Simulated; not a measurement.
# CH₃N (triplet): trial inputs and their diagnosis

3 inputs are run for CH₃N (triplet) as typed; the log has to tell whether the result can be used and what must change.

Program: an electronic-structure code, Gaussian basis. Level of theory: the settings change from run to run. These are calculated values, not measurements.

22 further runs of the same task are left out: 10 that didn't finish, 12 set aside as unsound or not needed. Runs told in other sessions of the task aren't counted.

## 1. The system

The geometry is a PBE0/def2-TZVP stationary point (not a proven minimum).

5 atoms, charge 0, spin multiplicity 3.

Atoms are counted from 1 here; the program's logs count them from 0.

Bond lengths: N1–C2 1.403 Å, C2–H3 1.101 Å, C2–H4 1.101 Å, C2–H5 1.101 Å. Angles: N1–C2–H3 110.9°, N1–C2–H4 110.9°, N1–C2–H5 110.9°, H3–C2–H4 108.0°, H3–C2–H5 108.0°, H4–C2–H5 108.0°.

## 2. Attempt 1

File in.yaml:

```yaml
crystal:
  periodic: [false, false, false]
  atoms:
    - {symbol: N, position_ang: [-0.767330, 0.007230, 0.007201]}
    - {symbol: C, position_ang: [0.635942, -0.005992, -0.005968]}
    - {symbol: H, position_ang: [1.018747, -1.037854, -0.004565]}
    - {symbol: H, position_ang: [1.041604, 0.508718, 0.878222]}
    - {symbol: H, position_ang: [1.024810, 0.500066, -0.902610]}
basis:
  gaussian: {orbitals: cc-pVDZ}
magnetization: {spin_polarized: false, initial_magnetization: 2}
correlation: {method: sc_nevpt2, electrons: valence, active_space: {window: {electrons: 4, orbitals: 3}}}
scf: {lower_state_search: full}
output: {forces: true}
```

Launch:

```bash
$ dft run in.yaml --threads 1 --pin off --events-out ev --progress --plain --max-ram 2393MiB
```

What it wrote:

```text
Functional definition: HF
  name "HF"
  cite "Fock, Z. Phys. 61, 126 (1930) doi:10.1007/BF01340294"
  parent pbe
  exchange = exact_x
  correlation = 0
396 factors; integrals over basis functions are off by at most 9.2e-4 eV
mean field evaluation 1: about -2556.0473 eV, gradient 1.6e1 eV
mean field evaluation 2: about -2556.0485 eV, gradient 1.6e1 eV
mean field evaluation 4: about -2557.9008 eV, gradient 2.9e0 eV
mean field evaluation 8: about -2557.9385 eV, gradient 1.3e-4 eV
mean field evaluation 16: about -2478.6643 eV, gradient 5.5e1 eV
mean field evaluation 32: about -2557.9383 eV, gradient 1.9e-1 eV
mean field evaluation 64: about -2557.6627 eV, gradient 7.7e0 eV
mean field -2557.93846961 eV, -94.0025049253 hartree, gradient 1.9e-6 eV, S^2 2.000000; 5 other end points of the search recorded, 0 dependent functions left out
reference -2557.93846961 eV, -94.0025049253 hartree; 9, 7 occupied and 34, 36 virtual orbitals, 396 factors
state -2557.93846961 eV, -94.0025049253 hartree
state -2557.93846961 eV, -94.0025049253 hartree; corrected -2564.71050312 eV, -94.2513725663 hartree
WARN: 1 active orbitals are nearly empty or full. The corrections depend on them more than the energy does, and are more stable in an active space without them
the calculation of the forces begins
Error: an active orbital is full or empty, and SC-NEVPT2 has no forces then: leave it out of the active space
```

Run time: 0.69 s. Hardware: 1 thread of Intel Xeon at 2.60GHz, shared host.

**Diagnosis.** The run stopped with an error. It says: «an active orbital is full or empty, and SC-NEVPT2 has no forces then: leave it out of the active space». Cure: drop the forces, or choose an active space whose orbitals are all partly filled.

## 3. Attempt 2

File in.yaml:

```yaml
crystal:
  periodic: [false, false, false]
  atoms:
    - {symbol: N, position_ang: [-0.767330, 0.007230, 0.007201]}
    - {symbol: C, position_ang: [0.635942, -0.005992, -0.005968]}
    - {symbol: H, position_ang: [1.018747, -1.037854, -0.004565]}
    - {symbol: H, position_ang: [1.041604, 0.508718, 0.878222]}
    - {symbol: H, position_ang: [1.024810, 0.500066, -0.902610]}
basis:
  gaussian: {orbitals: cc-pVDZ, fitting: {mean_field: def2-universal-jkfit}}
magnetization: {spin_polarized: false, initial_magnetization: 2}
correlation: {method: fic_mrcisd_q, electrons: valence}
```

Launched as before.

What it wrote:

```text
Error: this correlation method needs an active space: name one as the reference
```

It took 0.03 s on 1 thread of Intel Xeon at 2.60GHz, shared host.

Diagnosis: The run was refused. This method needs an active space and has none. Cure: add an active_space block.

## 4. Attempt 3

File in.yaml:

```yaml
crystal:
  periodic: [false, false, false]
  atoms:
    - {symbol: N, position_ang: [-1.450024, 0.013663, 0.013608]}
    - {symbol: C, position_ang: [1.201740, -0.011323, -0.011278]}
    - {symbol: H, position_ang: [1.925126, -1.961233, -0.008626]}
    - {symbol: H, position_ang: [1.968319, 0.961324, 1.659576]}
    - {symbol: H, position_ang: [1.936583, 0.944975, -1.705662]}
basis:
  gaussian: {orbitals: def2-SVP, fitting: {mean_field: def2-universal-jkfit}}
magnetization: {spin_polarized: false, initial_magnetization: 2}
correlation: {method: sc_nevpt2, electrons: valence, active_space: {window: {electrons: 2, orbitals: 8}}}
```

Launched as before.

What it wrote, shortened:

```text
Functional definition: HF
  name "HF"
  cite "Fock, Z. Phys. 61, 126 (1930) doi:10.1007/BF01340294"
  parent pbe
[...]
206 factors; integrals over basis functions are off by at most 5.6e-1 eV
[...]
mean field -2537.04318327 eV, -93.2346173154 hartree, gradient 3.5e-6 eV, S^2 2.000000; 22 other end points of the search recorded, 0 dependent functions left out
reference -2537.04318327 eV, -93.2346173154 hartree; 9, 7 occupied and 34, 36 virtual orbitals, 206 factors
state -2537.08236813 eV, -93.2360573326 hartree
state -2537.08236813 eV, -93.2360573326 hartree; corrected -2546.39494496 eV, -93.5782882189 hartree
state -2537.04532285 eV, -93.2346959437 hartree
state -2537.04532285 eV, -93.2346959437 hartree; corrected -2543.08753360 eV, -93.4567430932 hartree
state -2537.08236813 eV, -93.2360573326 hartree; corrected -2546.39494496 eV, -93.5782882189 hartree
state -2536.52971877 eV, -93.2157478433 hartree
state -2536.52971877 eV, -93.2157478433 hartree; corrected -2542.31611698 eV, -93.4283940551 hartree
state -2537.08236813 eV, -93.2360573326 hartree; corrected -2546.39494496 eV, -93.5782882189 hartree
state -2537.04531783 eV, -93.2346957591 hartree
state -2537.04531783 eV, -93.2346957591 hartree; corrected -2543.08752936 eV, -93.4567429374 hartree
state -2537.08236813 eV, -93.2360573326 hartree; corrected -2546.39494496 eV, -93.5782882189 hartree
the orbitals are reached from a further start. From the first start the search ends at -2537.04532285 eV, -93.2346959437 hartree
Total energy: -2546.39494496 eV, -93.5782882189 hartree
```

Wall time 30 s (1 thread of Intel Xeon at 2.60GHz, shared host).

Diagnosis: The run converged, which proves nothing about the input. The coordinates are scaled by the bohr-ångström factor. The shortest distance is 2.08 Å, against 1.10 Å in the geometry of step 1. Its energy belongs to another geometry. Cure: restore the coordinates in ångström.

## 5. Summary

```csv
attempt,level,ended,cause,time
1,"NEVPT2(4,3)/cc-pVDZ",stopped by an error,"an active orbital is full or empty, and SC-NEVPT2 has no forces then: leave it out of the active space",0.69 s
2,'fic_mrcisd_q'/cc-pVDZ,refused,this method needs an active space and has none,0.03 s
3,"NEVPT2(2,8)/def2-SVP",converged,the coordinates are scaled by the bohr-ångström factor,30 s
```

1 stopped by an error, 1 refused, 1 converged. The input that converges on a wrong geometry or spin is the dangerous one: no error points at it, so geometry and ⟨S²⟩ have to be checked.
